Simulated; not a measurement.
In the unnamed program at the PBEsol level (PAW), GePt in the orthorhombic phase (Pnma; Pt on 4c, Ge on 4c) relaxes to a = 5.738 Å, b = 3.716 Å, c = 6.065 Å. Its formation energy from the elements is -0.51 eV/atom, with no fitted shifts.

Electronic character: metallic (no gap). Gap from PBEsol with spin–orbit coupling: none (metallic).

The bulk modulus is 166 GPa. The highest mode at Γ lies at 7.56 THz.

Measured, for comparison: ΔH_f (eV/atom) -0.47 [room temperature; 298 K; as given in Amanda Wang, Ryan Kingsbury, Matthew McDermott et al., Scientific Reports (2021), doi:10.1038/s41598-021-94550-5] against -0.51. The calculation is for a static lattice.

Symmetry was held in the PBEsol relaxation. The run is not spin-polarised. As this level gives no gap, phonon frequencies hold no LO–TO term and depend on the k-mesh and smearing (Fermi–Dirac, 0.1 eV here). The references are the lowest solids computed at this level, not always the standard phases. Spin–orbit coupling is left out wherever it is not named.

Potentials: the later of the program's two PAW sets.
